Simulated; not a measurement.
# BHO (singlet): B2PLYP, RKS PBE0, RPA-PBE over a scan of the scale of all distances, 6-31G

How well do these functionals follow the top wave-function level for BHO (singlet) over a scan of the scale of all distances?

Program: an electronic-structure code, Gaussian basis. Level of theory: 6-31G, all electrons in the functionals, frozen cores in the correlation of double hybrids and RPA. These are calculated values, not measurements.

Plan: B2PLYP, RKS PBE0, RPA-PBE, at 0.889; 1.000; 1.131; 1.308; 1.495; 1.740; 2.001; 2.358 (not every functional at every point).

20 further runs of the same task are left out: 2 for a mislabelled method, 4 for a known fault of the program, 10 that didn't finish, 4 set aside as unsound or not needed.

## Step 1: The system

The geometry derives from a PBE0/def2-TZVP stationary point (not a proven minimum). All distances are scaled together.

3 atoms, charge 0, spin multiplicity 1.

Atoms are counted from 1 here; the program's logs count them from 0.

Bond lengths: B1–O2 1.198 Å, B1–H3 1.173 Å. Angles: O2–B1–H3 180.0°.

No dispersion term is added.

The geometry shown and the zero of energy belong to the point 1.000. The yardstick, FCI, and other wave-function levels (R restricted, U unrestricted, valence and pair active spaces) come from earlier runs.

## Step 2: B2PLYP, 0.889

File in.yaml:

```yaml
crystal:
  periodic: [false, false, false]
  atoms:
    - {symbol: B, position_ang: [0.000000, 0.000000, 0.007484]}
    - {symbol: O, position_ang: [0.000000, 0.000000, -1.057504]}
    - {symbol: H, position_ang: [0.000000, 0.000000, 1.050020]}
basis:
  gaussian: {orbitals: 6-31G}
hamiltonian: {xc: {name: B2PLYP}}
correlation: {electrons: outside_noble_gas}
```

Launch:

```bash
$ dft run in.yaml --threads 1 --pin off --events-out ev --progress --plain --max-ram 2393MiB
```

The log of the run:

```text
Functional definition: B2PLYP
  name "B2PLYP"
  cite "Grimme, J. Chem. Phys. 124, 034108 (2006) doi:10.1063/1.2148954"
  cite "Becke, Phys. Rev. A 38, 3098 (1988) doi:10.1103/PhysRevA.38.3098"
  cite "Lee, Yang & Parr, Phys. Rev. B 37, 785 (1988) doi:10.1103/PhysRevB.37.785"
  parameter a = 0.53
  parameter c = 0.27
  exchange = (1 - a)*b88_x + a*exact_x
  correlation = (1 - c)*lyp_c + c*(mp2_os + mp2_ss)
233 factors; integrals over basis functions are off by at most 1.5e-4 eV
mean field evaluation 1: about -2729.0466 eV, gradient 4.6e1 eV
mean field evaluation 2: about -2729.0463 eV, gradient 4.6e1 eV
mean field evaluation 4: about -2732.9834 eV, gradient 1.6e0 eV
mean field evaluation 8: about -2732.9919 eV, gradient 8.1e-2 eV
mean field evaluation 16: about -2732.9919 eV, gradient 6.5e-6 eV
a density is far from that of the atoms, so the factors are made again for it
252 factors; integrals over basis functions are off by at most 4.2e-5 eV
mean field evaluation 32: about -2732.9919 eV, gradient 5.9e-5 eV
mean field -2732.99194741 eV, -100.4356015790 hartree, gradient 1.2e-6 eV, S^2 0.000000; 1 other end points of the search recorded, 0 dependent functions left out
2 core orbitals not correlated: weight in the atoms' cores, before any rotation towards them, 1.000 or more for the frozen orbitals, at most 0.000 for the correlated occupied ones
reference -2732.99202599 eV, -100.4356044667 hartree; 5, 5 occupied and 13, 13 virtual orbitals, 252 factors
second order -6.04394228 eV of doubles, -0.00000000 eV of singles
Total energy: -2734.62389041 eV, -100.4955743779 hartree
```

Wall time 0.66 s (1 thread of Arm Neoverse V1, shared host).

## Step 3: B2PLYP, 1.000

File in.yaml:

```yaml
crystal:
  periodic: [false, false, false]
  atoms:
    - {symbol: B, position_ang: [0.000000, 0.000000, 0.008418]}
    - {symbol: O, position_ang: [0.000000, 0.000000, -1.189543]}
    - {symbol: H, position_ang: [0.000000, 0.000000, 1.181125]}
basis:
  gaussian: {orbitals: 6-31G}
hamiltonian: {xc: {name: B2PLYP}}
correlation: {electrons: outside_noble_gas}
```

Launched as before.

The log of the run, shortened:

```text
Functional definition: B2PLYP
  name "B2PLYP"
  cite "Grimme, J. Chem. Phys. 124, 034108 (2006) doi:10.1063/1.2148954"
  cite "Becke, Phys. Rev. A 38, 3098 (1988) doi:10.1103/PhysRevA.38.3098"
  cite "Lee, Yang & Parr, Phys. Rev. B 37, 785 (1988) doi:10.1103/PhysRevB.37.785"
[...]
233 factors; integrals over basis functions are off by at most 1.9e-4 eV
[...]
mean field -2734.49116285 eV, -100.4906967302 hartree, gradient 5.9e-7 eV, S^2 0.000000; 0 other end points of the search recorded, 0 dependent functions left out
2 core orbitals not correlated: weight in the atoms' cores, before any rotation towards them, 1.000 or more for the frozen orbitals, at most 0.000 for the correlated occupied ones
reference -2734.49124308 eV, -100.4906996785 hartree; 5, 5 occupied and 13, 13 virtual orbitals, 233 factors
second order -6.83973527 eV of doubles, -0.00000000 eV of singles
Total energy: -2736.33797160 eV, -100.5585656999 hartree
```

Wall time 0.36 s (1 thread of Arm Neoverse V1, shared host).

## Step 4: B2PLYP, 1.131

File in.yaml:

```yaml
crystal:
  periodic: [false, false, false]
  atoms:
    - {symbol: B, position_ang: [0.000000, 0.000000, 0.009521]}
    - {symbol: O, position_ang: [0.000000, 0.000000, -1.345373]}
    - {symbol: H, position_ang: [0.000000, 0.000000, 1.335852]}
basis:
  gaussian: {orbitals: 6-31G}
hamiltonian: {xc: {name: B2PLYP}}
correlation: {electrons: outside_noble_gas}
```

Same command.

The log of the run, shortened:

```text
Functional definition: B2PLYP
  name "B2PLYP"
  cite "Grimme, J. Chem. Phys. 124, 034108 (2006) doi:10.1063/1.2148954"
  cite "Becke, Phys. Rev. A 38, 3098 (1988) doi:10.1103/PhysRevA.38.3098"
  cite "Lee, Yang & Parr, Phys. Rev. B 37, 785 (1988) doi:10.1103/PhysRevB.37.785"
[...]
233 factors; integrals over basis functions are off by at most 2.5e-4 eV
[...]
mean field -2733.47746870 eV, -100.4534441570 hartree, gradient 1.5e-6 eV, S^2 0.000000; 0 other end points of the search recorded, 0 dependent functions left out
2 core orbitals not correlated: weight in the atoms' cores, before any rotation towards them, 1.000 or more for the frozen orbitals, at most 0.000 for the correlated occupied ones
reference -2733.47755450 eV, -100.4534473103 hartree; 5, 5 occupied and 13, 13 virtual orbitals, 233 factors
second order -7.89709344 eV of doubles, -0.00000000 eV of singles
Total energy: -2735.60976973 eV, -100.5318047747 hartree
```

Wall time 0.36 s (1 thread of Arm Neoverse V1, shared host).

From 1.000: +70.3 kJ/mol.

## Step 5: B2PLYP, 1.308

File in.yaml:

```yaml
crystal:
  periodic: [false, false, false]
  atoms:
    - {symbol: B, position_ang: [0.000000, 0.000000, 0.011011]}
    - {symbol: O, position_ang: [0.000000, 0.000000, -1.555922]}
    - {symbol: H, position_ang: [0.000000, 0.000000, 1.544912]}
basis:
  gaussian: {orbitals: 6-31G}
magnetization: {spin_polarized: true, initial_magnetization: 0}
hamiltonian: {xc: {name: B2PLYP}}
correlation: {electrons: outside_noble_gas}
```

Same command.

The log of the run, shortened:

```text
Functional definition: B2PLYP
  name "B2PLYP"
  cite "Grimme, J. Chem. Phys. 124, 034108 (2006) doi:10.1063/1.2148954"
  cite "Becke, Phys. Rev. A 38, 3098 (1988) doi:10.1103/PhysRevA.38.3098"
  cite "Lee, Yang & Parr, Phys. Rev. B 37, 785 (1988) doi:10.1103/PhysRevB.37.785"
[...]
233 factors; integrals over basis functions are off by at most 2.7e-4 eV
[...]
mean field -2730.41384591 eV, -100.3408580963 hartree, gradient 7.6e-6 eV, S^2 0.000000; 2 other end points of the search recorded, 0 dependent functions left out
2 core orbitals not correlated: weight in the atoms' cores, before any rotation towards them, 1.000 or more for the frozen orbitals, at most 0.000 for the correlated occupied ones
reference -2730.41393871 eV, -100.3408615065 hartree; 5, 5 occupied and 13, 13 virtual orbitals, 233 factors
second order -9.35821508 eV of doubles, -0.00000000 eV of singles
Total energy: -2732.94065678 eV, -100.4337166829 hartree
```

Run time: 0.66 s. Hardware: 1 thread of Arm Neoverse V1, shared host.

From the report: ⟨S²⟩ of the determinant 0.000 (pure singlet: 0.00).

From 1.000: +327.8 kJ/mol.

## Step 6: B2PLYP, 1.495

File in.yaml:

```yaml
crystal:
  periodic: [false, false, false]
  atoms:
    - {symbol: B, position_ang: [0.000000, 0.000000, 0.012585]}
    - {symbol: O, position_ang: [0.000000, 0.000000, -1.778367]}
    - {symbol: H, position_ang: [0.000000, 0.000000, 1.765782]}
basis:
  gaussian: {orbitals: 6-31G}
magnetization: {spin_polarized: true, initial_magnetization: 0}
hamiltonian: {xc: {name: B2PLYP}}
correlation: {electrons: outside_noble_gas}
```

Launched as before.

The log of the run, shortened:

```text
Functional definition: B2PLYP
  name "B2PLYP"
  cite "Grimme, J. Chem. Phys. 124, 034108 (2006) doi:10.1063/1.2148954"
  cite "Becke, Phys. Rev. A 38, 3098 (1988) doi:10.1103/PhysRevA.38.3098"
  cite "Lee, Yang & Parr, Phys. Rev. B 37, 785 (1988) doi:10.1103/PhysRevB.37.785"
[...]
233 factors; integrals over basis functions are off by at most 2.9e-4 eV
[...]
mean field -2727.01558967 eV, -100.2159744828 hartree, gradient 3.6e-6 eV, S^2 0.074753; 8 other end points of the search recorded, 0 dependent functions left out
2 core orbitals not correlated: weight in the atoms' cores, before any rotation towards them, 1.000 or more for the frozen orbitals, at most 0.000 for the correlated occupied ones
reference -2727.01568768 eV, -100.2159780845 hartree; 5, 5 occupied and 13, 13 virtual orbitals, 233 factors
second order -9.70766615 eV of doubles, -0.00000000 eV of singles
Total energy: -2729.63675754 eV, -100.3123006252 hartree
```

It took 1.9 s on 1 thread of Arm Neoverse V1, shared host.

From the report: ⟨S²⟩ of the determinant 0.075 (pure singlet: 0.00).

From 1.000: +646.6 kJ/mol.

## Step 7: B2PLYP, 1.740

File in.yaml:

```yaml
crystal:
  periodic: [false, false, false]
  atoms:
    - {symbol: B, position_ang: [0.000000, 0.000000, 0.014647]}
    - {symbol: O, position_ang: [0.000000, 0.000000, -2.069805]}
    - {symbol: H, position_ang: [0.000000, 0.000000, 2.055158]}
basis:
  gaussian: {orbitals: 6-31G}
magnetization: {spin_polarized: true, initial_magnetization: 0}
hamiltonian: {xc: {name: B2PLYP}}
correlation: {electrons: outside_noble_gas}
```

The command is unchanged.

The log of the run, shortened:

```text
Functional definition: B2PLYP
  name "B2PLYP"
  cite "Grimme, J. Chem. Phys. 124, 034108 (2006) doi:10.1063/1.2148954"
  cite "Becke, Phys. Rev. A 38, 3098 (1988) doi:10.1103/PhysRevA.38.3098"
  cite "Lee, Yang & Parr, Phys. Rev. B 37, 785 (1988) doi:10.1103/PhysRevB.37.785"
[...]
233 factors; integrals over basis functions are off by at most 2.1e-4 eV
[...]
mean field -2724.75520270 eV, -100.1329067938 hartree, gradient 4.8e-8 eV, S^2 1.066684; 12 other end points of the search recorded, 0 dependent functions left out
2 core orbitals not correlated: weight in the atoms' cores, before any rotation towards them, 1.000 or more for the frozen orbitals, at most 0.000 for the correlated occupied ones
reference -2724.75530147 eV, -100.1329104234 hartree; 5, 5 occupied and 13, 13 virtual orbitals, 233 factors
second order -5.16300373 eV of doubles, -0.00000000 eV of singles
Total energy: -2726.14931247 eV, -100.1841393830 hartree
```

Wall time 3.2 s (1 thread of Arm Neoverse V1, shared host).

From the report: ⟨S²⟩ of the determinant 1.067 (pure singlet: 0.00). The determinant is far from a pure spin state, so its energy mixes those of several spin states (harmless only where they are near-degenerate, as at dissociation).

From 1.000: +983.1 kJ/mol.

## Step 8: B2PLYP, 2.001

File in.yaml:

```yaml
crystal:
  periodic: [false, false, false]
  atoms:
    - {symbol: B, position_ang: [0.000000, 0.000000, 0.016844]}
    - {symbol: O, position_ang: [0.000000, 0.000000, -2.380276]}
    - {symbol: H, position_ang: [0.000000, 0.000000, 2.363431]}
basis:
  gaussian: {orbitals: 6-31G}
magnetization: {spin_polarized: true, initial_magnetization: 0}
hamiltonian: {xc: {name: B2PLYP}}
correlation: {electrons: outside_noble_gas}
```

Same command.

The log of the run, shortened:

```text
Functional definition: B2PLYP
  name "B2PLYP"
  cite "Grimme, J. Chem. Phys. 124, 034108 (2006) doi:10.1063/1.2148954"
  cite "Becke, Phys. Rev. A 38, 3098 (1988) doi:10.1103/PhysRevA.38.3098"
  cite "Lee, Yang & Parr, Phys. Rev. B 37, 785 (1988) doi:10.1103/PhysRevB.37.785"
[...]
233 factors; integrals over basis functions are off by at most 2.1e-4 eV
[...]
mean field -2723.75019598 eV, -100.0959734782 hartree, gradient 2.4e-6 eV, S^2 1.298918; 19 other end points of the search recorded, 0 dependent functions left out
2 core orbitals not correlated: weight in the atoms' cores, before any rotation towards them, 1.000 or more for the frozen orbitals, at most 0.000 for the correlated occupied ones
reference -2723.75029678 eV, -100.0959771823 hartree; 5, 5 occupied and 13, 13 virtual orbitals, 233 factors
second order -4.16431664 eV of doubles, -0.00000000 eV of singles
Total energy: -2724.87466227 eV, -100.1372968521 hartree
```

It took 4.8 s on 1 thread of Arm Neoverse V1, shared host.

From the report: ⟨S²⟩ of the determinant 1.299 (pure singlet: 0.00). The determinant is far from a pure spin state, so its energy mixes those of several spin states (harmless only where they are near-degenerate, as at dissociation).

From 1.000: +1106.0 kJ/mol.

## Step 9: B2PLYP, 2.358

File in.yaml:

```yaml
crystal:
  periodic: [false, false, false]
  atoms:
    - {symbol: B, position_ang: [0.000000, 0.000000, 0.019850]}
    - {symbol: O, position_ang: [0.000000, 0.000000, -2.804942]}
    - {symbol: H, position_ang: [0.000000, 0.000000, 2.785093]}
basis:
  gaussian: {orbitals: 6-31G}
magnetization: {spin_polarized: true, initial_magnetization: 0}
hamiltonian: {xc: {name: B2PLYP}}
correlation: {electrons: outside_noble_gas}
```

The command is unchanged.

The log of the run, shortened:

```text
Functional definition: B2PLYP
  name "B2PLYP"
  cite "Grimme, J. Chem. Phys. 124, 034108 (2006) doi:10.1063/1.2148954"
  cite "Becke, Phys. Rev. A 38, 3098 (1988) doi:10.1103/PhysRevA.38.3098"
  cite "Lee, Yang & Parr, Phys. Rev. B 37, 785 (1988) doi:10.1103/PhysRevB.37.785"
[...]
233 factors; integrals over basis functions are off by at most 2.4e-4 eV
[...]
mean field -2723.40359020 eV, -100.0832359507 hartree, gradient 8.5e-9 eV, S^2 1.799186; 12 other end points of the search recorded, 0 dependent functions left out
2 core orbitals not correlated: weight in the atoms' cores, before any rotation towards them, 1.000 or more for the frozen orbitals, at most 0.000 for the correlated occupied ones
reference -2723.40370213 eV, -100.0832400639 hartree; 5, 5 occupied and 13, 13 virtual orbitals, 233 factors
second order -2.98281578 eV of doubles, -0.00000000 eV of singles
Total energy: -2724.20906239 eV, -100.1128365076 hartree
```

It took 3.6 s on 1 thread of Arm Neoverse V1, shared host.

From the report: ⟨S²⟩ of the determinant 1.799 (pure singlet: 0.00). The determinant is far from a pure spin state, so its energy mixes those of several spin states (harmless only where they are near-degenerate, as at dissociation).

From 1.000: +1170.3 kJ/mol.

## Step 10: RKS PBE0, 1.308

File in.yaml:

```yaml
crystal:
  periodic: [false, false, false]
  atoms:
    - {symbol: B, position_ang: [0.000000, 0.000000, 0.011011]}
    - {symbol: O, position_ang: [0.000000, 0.000000, -1.555922]}
    - {symbol: H, position_ang: [0.000000, 0.000000, 1.544912]}
basis:
  gaussian: {orbitals: 6-31G}
hamiltonian: {xc: {name: PBE0}}
```

The command is unchanged.

The log of the run:

```text
Functional definition: PBE0
  name "PBE0"
  cite "Adamo & Barone, J. Chem. Phys. 110, 6158 (1999) doi:10.1063/1.478522"
  cite "Perdew, Burke & Ernzerhof, Phys. Rev. Lett. 77, 3865 (1996) doi:10.1103/PhysRevLett.77.3865"
  parent pbe
  parameter a = 0.25
  parameter kappa = 0.804
  parameter beta = 0.06672455060314922
  exchange = (1 - a)*pbe_x(kappa = kappa, mu = beta*pi^2/3) + a*exact_x
  correlation = pbe_c(beta = beta)
233 factors; integrals over basis functions are off by at most 2.7e-4 eV
mean field evaluation 1: about -2724.4772 eV, gradient 5.8e1 eV
mean field evaluation 2: about -2583.6605 eV, gradient 2.0e2 eV
mean field evaluation 4: about -2732.4519 eV, gradient 2.2e0 eV
mean field evaluation 8: about -2732.4665 eV, gradient 1.7e-1 eV
mean field evaluation 16: about -2732.4666 eV, gradient 4.2e-5 eV
mean field -2732.46655891 eV, -100.4162939076 hartree, gradient 4.2e-5 eV, S^2 0.000000; 0 other end points of the search recorded, 0 dependent functions left out
reference -2732.46657238 eV, -100.4162944027 hartree; 7, 7 occupied and 13, 13 virtual orbitals, 233 factors
Total energy: -2732.46657238 eV, -100.4162944027 hartree
```

Wall time 0.27 s (1 thread of Arm Neoverse V1, shared host).

## Step 11: RKS PBE0, 1.495

File in.yaml:

```yaml
crystal:
  periodic: [false, false, false]
  atoms:
    - {symbol: B, position_ang: [0.000000, 0.000000, 0.012585]}
    - {symbol: O, position_ang: [0.000000, 0.000000, -1.778367]}
    - {symbol: H, position_ang: [0.000000, 0.000000, 1.765782]}
basis:
  gaussian: {orbitals: 6-31G}
hamiltonian: {xc: {name: PBE0}}
```

The command is unchanged.

The log of the run:

```text
Functional definition: PBE0
  name "PBE0"
  cite "Adamo & Barone, J. Chem. Phys. 110, 6158 (1999) doi:10.1063/1.478522"
  cite "Perdew, Burke & Ernzerhof, Phys. Rev. Lett. 77, 3865 (1996) doi:10.1103/PhysRevLett.77.3865"
  parent pbe
  parameter a = 0.25
  parameter kappa = 0.804
  parameter beta = 0.06672455060314922
  exchange = (1 - a)*pbe_x(kappa = kappa, mu = beta*pi^2/3) + a*exact_x
  correlation = pbe_c(beta = beta)
233 factors; integrals over basis functions are off by at most 2.9e-4 eV
mean field evaluation 1: about -2717.8095 eV, gradient 6.5e1 eV
mean field evaluation 2: about -2517.9679 eV, gradient 2.0e2 eV
mean field evaluation 4: about -2728.7007 eV, gradient 1.4e1 eV
mean field evaluation 8: about -2729.1683 eV, gradient 4.8e-1 eV
mean field evaluation 16: about -2729.1673 eV, gradient 4.8e-5 eV
mean field -2729.16725820 eV, -100.2950468430 hartree, gradient 4.8e-5 eV, S^2 0.000000; 0 other end points of the search recorded, 0 dependent functions left out
reference -2729.16727245 eV, -100.2950473667 hartree; 7, 7 occupied and 13, 13 virtual orbitals, 233 factors
Total energy: -2729.16727245 eV, -100.2950473667 hartree
```

Wall time 0.27 s (1 thread of Arm Neoverse V1, shared host).

## Step 12: RKS PBE0, 1.740

File in.yaml:

```yaml
crystal:
  periodic: [false, false, false]
  atoms:
    - {symbol: B, position_ang: [0.000000, 0.000000, 0.014647]}
    - {symbol: O, position_ang: [0.000000, 0.000000, -2.069805]}
    - {symbol: H, position_ang: [0.000000, 0.000000, 2.055158]}
basis:
  gaussian: {orbitals: 6-31G}
hamiltonian: {xc: {name: PBE0}}
```

Same command.

The log of the run:

```text
Functional definition: PBE0
  name "PBE0"
  cite "Adamo & Barone, J. Chem. Phys. 110, 6158 (1999) doi:10.1063/1.478522"
  cite "Perdew, Burke & Ernzerhof, Phys. Rev. Lett. 77, 3865 (1996) doi:10.1103/PhysRevLett.77.3865"
  parent pbe
  parameter a = 0.25
  parameter kappa = 0.804
  parameter beta = 0.06672455060314922
  exchange = (1 - a)*pbe_x(kappa = kappa, mu = beta*pi^2/3) + a*exact_x
  correlation = pbe_c(beta = beta)
233 factors; integrals over basis functions are off by at most 2.1e-4 eV
mean field evaluation 1: about -2707.7102 eV, gradient 7.5e1 eV
mean field evaluation 2: about -2424.5241 eV, gradient 2.4e2 eV
mean field evaluation 4: about -2725.0055 eV, gradient 1.4e1 eV
mean field evaluation 8: about -2725.0054 eV, gradient 1.4e1 eV
mean field evaluation 16: about -2725.6707 eV, gradient 6.4e-6 eV
mean field -2725.67065362 eV, -100.1665489947 hartree, gradient 6.4e-6 eV, S^2 0.000000; 0 other end points of the search recorded, 0 dependent functions left out
reference -2725.67066880 eV, -100.1665495524 hartree; 7, 7 occupied and 13, 13 virtual orbitals, 233 factors
Total energy: -2725.67066880 eV, -100.1665495524 hartree
```

It took 0.3 s on 1 thread of Arm Neoverse V1, shared host.

## Step 13: RKS PBE0, 2.001

File in.yaml:

```yaml
crystal:
  periodic: [false, false, false]
  atoms:
    - {symbol: B, position_ang: [0.000000, 0.000000, 0.016844]}
    - {symbol: O, position_ang: [0.000000, 0.000000, -2.380276]}
    - {symbol: H, position_ang: [0.000000, 0.000000, 2.363431]}
basis:
  gaussian: {orbitals: 6-31G}
hamiltonian: {xc: {name: PBE0}}
```

Launched as before.

The log of the run:

```text
Functional definition: PBE0
  name "PBE0"
  cite "Adamo & Barone, J. Chem. Phys. 110, 6158 (1999) doi:10.1063/1.478522"
  cite "Perdew, Burke & Ernzerhof, Phys. Rev. Lett. 77, 3865 (1996) doi:10.1103/PhysRevLett.77.3865"
  parent pbe
  parameter a = 0.25
  parameter kappa = 0.804
  parameter beta = 0.06672455060314922
  exchange = (1 - a)*pbe_x(kappa = kappa, mu = beta*pi^2/3) + a*exact_x
  correlation = pbe_c(beta = beta)
233 factors; integrals over basis functions are off by at most 2.1e-4 eV
mean field evaluation 1: about -2696.6860 eV, gradient 8.3e1 eV
mean field evaluation 2: about -2314.4867 eV, gradient 1.8e2 eV
mean field evaluation 4: about -2716.1551 eV, gradient 2.7e1 eV
mean field evaluation 8: about -2723.2450 eV, gradient 3.1e0 eV
mean field evaluation 16: about -2723.2758 eV, gradient 1.8e-3 eV
mean field -2723.27579079 eV, -100.0785394088 hartree, gradient 8.6e-6 eV, S^2 0.000000; 1 other end points of the search recorded, 0 dependent functions left out
reference -2723.27580554 eV, -100.0785399509 hartree; 7, 7 occupied and 13, 13 virtual orbitals, 233 factors
Total energy: -2723.27580554 eV, -100.0785399509 hartree
```

Wall time 0.3 s (1 thread of Arm Neoverse V1, shared host).

(Continued in part 2 of 2.)
